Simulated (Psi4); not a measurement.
**NO (nitric oxide) at UMN15/4ZaPa-NR (sweep point 3)**

Aim: the vertical ionisation energy of NO (nitric oxide) at UMN15/4ZaPa-NR (sweep point 3), from 2 runs. The job is set up through a Python script.

The calculation is run with Psi4 1.11.

**Experimental background.**

Nitric oxide is a stable gaseous radical with a regular $^2\Pi$ ground state, the $^2\Pi_{1/2}$ component lying below $^2\Pi_{3/2}$ [1]. Its electric dipole moment is small, $0.15872 \pm 0.00002$ D, a value quoted from earlier work [1].

The rotational and fine-structure constants come from high-resolution spectroscopy, with $1\sigma$ uncertainties. A joint fit to several isotopologues gives $Y_{01} = 51111.1842 \pm 0.0011$ MHz for $^{14}$N$^{16}$O [1]. This Dunham coefficient is close to, but not identical with, the Born–Oppenheimer equilibrium rotational constant. The same fit gives an equilibrium spin-orbit constant of $3695477.03 \pm 0.21$ MHz [1]. For $^{14}$N$^{18}$O in its vibrational ground state, terahertz measurements at room temperature on gas enriched to 97% in $^{18}$O give $3691991.767 \pm 0.053$ MHz [1]. The two differ by about 3485 MHz, mostly because the second is averaged over zero-point vibration; a calculation at the equilibrium bond length is therefore better compared with the first.

The magnetic hyperfine constants of $^{14}$N, measured in $^{14}$N$^{18}$O ($v=0$), are $a = 84.214 \pm 0.039$ MHz for the nuclear spin-orbital term, $b_F = 22.425 \pm 0.14$ MHz for the Fermi contact term, and $c = -58.871 \pm 0.2$ MHz and $d = 112.585 \pm 0.011$ MHz for the dipolar terms [1]. For $^{17}$O, the joint fit gives $a = -173.0583 \pm 0.01$ MHz, $b_F = -35.460 \pm 0.11$ MHz, $c = 92.871 \pm 0.17$ MHz and $d = -206.1216 \pm 0.007$ MHz [1]. All four signs are reversed between the nuclei, as their magnetic moments have opposite signs.

The quadrupole coupling constants of $^{14}$N in $^{14}$N$^{18}$O are $eQq_1 = -1.837 \pm 0.027$ MHz (axial) and $eQq_2 = 23.76 \pm 0.74$ MHz (perpendicular) [1]. The corresponding $^{17}$O values are $-1.425 \pm 0.047$ MHz and $-30.02 \pm 1.6$ MHz [1].

At the nitrogen K-edge, the static soft X-ray absorption spectrum of the gas, recorded with a high-harmonic source, has a strong peak at 399.8 eV and weak peaks around 407.5 eV [2]. They are assigned, with the help of ab initio calculations, to excitation of a nitrogen 1s electron into the $2\pi$ orbital and into Rydberg orbitals, respectively [2]. The measured spectrum agrees well with a synchrotron reference [2].

Sources

[1] "Terahertz spectroscopy of N$^{18}$O and isotopic invariant fit of several nitric oxide isotopologs" (2014, arXiv:1412.4974)
[2] "Real-time observation of electronic, vibrational, and rotational dynamics in nitric oxide with attosecond soft X-ray pulses at 400 eV" (2019, arXiv:1904.10456)

This is context; the session makes no direct comparison.

## (1) The molecule

NO: 2 atoms, total charge 0, spin state doublet. As SMILES, `[N]=O`. Geometry: relaxed at PBE0-D4/def2-TZVP.

Bond lengths: N1–O2 1.140 Å.

## (2) A single-point energy at UMN15/4ZaPa-NR (sweep point 3)

File run.py:

```python
import psi4

psi4.set_memory(1600000000)
psi4.set_num_threads(1)
psi4.core.set_output_file('no.out', False)

m = psi4.geometry("""
0 2
N     -0.91390935     0.33453822    -0.46107428
O      0.91390935    -0.33453822     0.46107428
units au
symmetry c1
""")

options = {'reference': 'uks', 'puream': True, 'scf_type': 'pk', 'dft_radial_points': 99, 'dft_spherical_points': 590, 'maxiter': 100}
psi4.set_options(options)

result, w = psi4.energy("mn15/4ZaPa-NR", return_wfn=True)
print('E =', round(result, 9))
```

Command:

```
python run.py
```

no.out:

```text
[...]
  Running in c1 symmetry.
[...]
  Nuclear repulsion =   26.000310514228101
[...]
  Multiplicity = 2
[...]
  Nalpha       = 8
  Nbeta        = 7
[...]
    Number of basis functions: 145
[...]
   @UKS iter   1:  -129.79799474023838   -4.27681e-01   1.80434e-03 ADIIS/DIIS
[...]
   @UKS iter   8:  -129.81952394599372   -8.18662e-07   9.53307e-07 DIIS
[...]
   @S^2 Observed:                7.522302096E-01
[...]
    Orbital Energies [Eh]
    ---------------------
    Alpha Occupied:
       1A    -18.965331     2A    -14.244654     3A     -1.292059
       4A     -0.731184     5A     -0.594979     6A     -0.565763
       7A     -0.541079     8A     -0.258498
    Alpha Virtual:
       9A     -0.065266    10A      0.059446    11A      0.060291
      12A      0.061292    13A      0.075212    14A      0.165032
      15A      0.175964    16A      0.176559    17A      0.200177
      18A      0.215431    19A      0.225279    20A      0.262433
      21A      0.326227    22A      0.328408    23A      0.403645
      24A      0.437244    25A      0.442168    26A      0.468465
[...]
  @UKS Final Energy:  -129.81952394599372
   => Energetics <=
    Nuclear Repulsion Energy =             26.0003105142281008
    One-Electron Energy =                -228.4285299795816400
    Two-Electron Energy =                  81.3666830536499504
    DFT Exchange-Correlation Energy =      -8.7579875342901126
    Empirical Dispersion Energy =           0.0000000000000000
    VV10 Nonlocal Energy =                  0.0000000000000000
    Total Energy =                       -129.8195239459937227
[...]
 Multipole Moments:
 ------------------------------------------------------------------------------------
     Multipole            Electronic (a.u.)      Nuclear  (a.u.)        Total (a.u.)
 ------------------------------------------------------------------------------------
 L = 1.  Multiply by 2.5417464519 to convert [e a0] to [Debye]
 Dipole X            :         -0.0000000            0.0000000           -0.0000000
 Dipole Y            :         -0.0000000           -0.0000000           -0.0000000
 Dipole Z            :          0.0412511            0.0043215            0.0455727
 Magnitude           :                                                    0.0455727
[...]
```

Standard output:

```text
E = -129.819523946
```

Wall time 43 s (1 thread of Intel Xeon at 2.70GHz, shared host); peak memory 1.3 GiB.

## (3) The singlet cation at the same level

File run.py:

```python
import psi4

psi4.set_memory(1600000000)
psi4.set_num_threads(1)
psi4.core.set_output_file('output.dat', False)

geom = psi4.geometry("""
1 1
N     -0.91390935     0.33453822    -0.46107428
O      0.91390935    -0.33453822     0.46107428
units au
symmetry c1
""")

psi4.set_options({
    'reference': 'rks',
    'puream': True,
    'scf_type': 'pk',
    'dft_radial_points': 99,
    'dft_spherical_points': 590,
})

e, wfn = psi4.energy('mn15/4ZaPa-NR', molecule=geom, return_wfn=True)
print(f'total energy {e:.8f} hartree = {e * 27.211386:.5f} eV')
```

Command:

```
python run.py
```

output.dat:

```text
[...]
  Running in c1 symmetry.
[...]
  Nuclear repulsion =   26.000310514228101
[...]
  Multiplicity = 1
[...]
  Nalpha       = 7
  Nbeta        = 7
[...]
    Number of basis functions: 145
[...]
   @RKS iter   1:  -129.42543069132313   -5.51167e-02   1.64118e-03 DIIS/ADIIS
[...]
   @RKS iter   7:  -129.45371007125766   -1.72235e-08   1.47502e-07 DIIS
[...]
    Orbital Energies [Eh]
    ---------------------
    Doubly Occupied:
       1A    -19.457596     2A    -14.762194     3A     -1.739012
       4A     -1.145211     5A     -0.990718     6A     -0.990718
       7A     -0.959703
[...]
  @RKS Final Energy:  -129.45371007125766
   => Energetics <=
    Nuclear Repulsion Energy =             26.0003105142281008
    One-Electron Energy =                -221.7645292290300745
    Two-Electron Energy =                  74.8113508995545544
    DFT Exchange-Correlation Energy =      -8.5008422560102197
    Empirical Dispersion Energy =           0.0000000000000000
    VV10 Nonlocal Energy =                  0.0000000000000000
    Total Energy =                       -129.4537100712576603
[...]
 Multipole Moments:
 ------------------------------------------------------------------------------------
     Multipole            Electronic (a.u.)      Nuclear  (a.u.)        Total (a.u.)
 ------------------------------------------------------------------------------------
 L = 1.  Multiply by 2.5417464519 to convert [e a0] to [Debye]
 Dipole X            :         -0.0000000            0.0000000           -0.0000000
 Dipole Y            :          0.0000000           -0.0000000            0.0000000
 Dipole Z            :         -0.2434471            0.0043215           -0.2391255
 Magnitude           :                                                    0.2391255
[...]
```

Standard output:

```text
total energy -129.45371007 hartree = -3522.61487 eV
```

Run time: 35 s. Hardware: 1 thread of Intel Xeon at 2.70GHz, shared host; peak memory 1.3 GiB.

## (4) Summary of results

At UMN15/4ZaPa-NR (sweep point 3):

| quantity | value |
| --- | --- |
| doublet NO: total energy | -129.81952 Eh |
| doublet NO: dipole moment | 0.12 D |
| doublet NO: HOMO energy (highest over α and β) | -7.03 eV |
| doublet NO: LUMO energy (lowest over α and β) | -1.78 eV |
| doublet NO: ⟨S²⟩ | 0.752 |
| singlet cation: total energy | -129.45371 Eh |
| singlet cation: HOMO energy | -26.11 eV |
| singlet cation: LUMO energy | -12.97 eV |
| singlet cation: HOMO–LUMO gap | 13.15 eV |
| vertical ionisation energy (to the singlet cation) | 9.954 eV |

Removing an electron at fixed nuclei costs 9.95 eV (230 kcal/mol). 
